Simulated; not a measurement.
# Data sheet: ZrB2 (DFT)

ZrB$_{2}$:
```yaml
crystal:
  lattice:
    - [3.15480, 0.00000, 0.00000]
    - [-1.57740, 2.73214, 0.00000]
    - [0.00000, 0.00000, 3.50654]
  atoms:
    - { symbol: Zr, position: [0.00000, 0.00000, 0.00000] }
    - { symbol: B, position: [0.33333, 0.66667, 0.50000] }
    - { symbol: B, position: [0.66667, 0.33333, 0.50000] }
```

Space group P6/mmm (No. 191); conventional cell a = 3.1548 Å, b = 3.1548 Å, c = 3.5065 Å, α = 90.00°, β = 90.00°, γ = 120.00°.

Method: plane-wave PAW PBEsol. Geometry: relaxed at this level of theory. Other levels are named where they apply.

**Cell and energy**

```json
{
  "volume_per_atom": "10.07 Å³",
  "density": "6.20 g/cm³",
  "Formation energy from the elements (no fitted shifts)": "-1.08 eV/atom"
}
```

**Electronic structure**

```json
{
  "electronic_character": "metallic (no gap)",
  "Density of states at the Fermi level": "0.09 states/eV per atom (mean over ±0.08 eV)",
  "Gap with spin–orbit coupling": "none (metallic)"
}
```

**Mechanics**

```json
{
  "Bulk modulus (Birch–Murnaghan fit)": "250 GPa",
  "Pressure derivative B′": "3.9",
  "Elastic constants (relaxed ions, GPa)": "C11 = 587, C12 = 56.1, C13 = 129, C33 = 454, C44 = 266",
  "mechanical_stability": "stable (all eigenvalues of C positive)",
  "hill_bulk_and_shear_moduli": "250 and 244 GPa",
  "Young's modulus": "552 GPa",
  "Poisson's ratio": "0.13",
  "debye_temperature_from_the_elastic_constants": "947 K"
}
```

**Phonons**

```json
{
  "highest_zone_centre_frequency": "786 cm⁻¹",
  "zone_centre_stability": "no imaginary mode at Γ"
}
```

Measured values beside these (the calculation is for a static lattice, so differences also hold thermal and zero-point effects unless the basis says static lattice):

```tsv
quantity	measured	PBEsol	basis and source
a (Å)	3.170	3.155	room temperature; as given in Yanhui Zhang, Alessandro Lunghi, Stefano Sanvito, Acta Materialia (2020), arXiv:1911.03307
c (Å)	3.532	3.507	room temperature; as given in Yanhui Zhang, Alessandro Lunghi, Stefano Sanvito, Acta Materialia (2020), arXiv:1911.03307
C11 (GPa)	568	587	room temperature; as given in Yanhui Zhang, Alessandro Lunghi, Stefano Sanvito, Acta Materialia (2020), arXiv:1911.03307
C12 (GPa)	57.0	56.1	room temperature; as given in Yanhui Zhang, Alessandro Lunghi, Stefano Sanvito, Acta Materialia (2020), arXiv:1911.03307
C13 (GPa)	121	129	room temperature; as given in Yanhui Zhang, Alessandro Lunghi, Stefano Sanvito, Acta Materialia (2020), arXiv:1911.03307
C33 (GPa)	441	454	room temperature; as given in Yanhui Zhang, Alessandro Lunghi, Stefano Sanvito, Acta Materialia (2020), arXiv:1911.03307
ΔH_f (eV/atom)	-1.11	-1.08	room temperature; 298 K; as given in Amanda Wang, Ryan Kingsbury, Matthew McDermott et al., Scientific Reports (2021), doi:10.1038/s41598-021-94550-5
```

The cell was relaxed with PBEsol under the symmetry of its start. No spin polarisation was allowed. As this level gives no gap, shear constants depend on the k-mesh and smearing (Fermi–Dirac, 0.1 eV here). As this level gives no gap, phonon frequencies hold no LO–TO term and depend on the k-mesh and smearing (Fermi–Dirac, 0.1 eV here). The references are the lowest solids computed at this level, not always the standard phases. Spin–orbit coupling is left out wherever it is not named.

Potentials: the later of the program's two PAW sets.
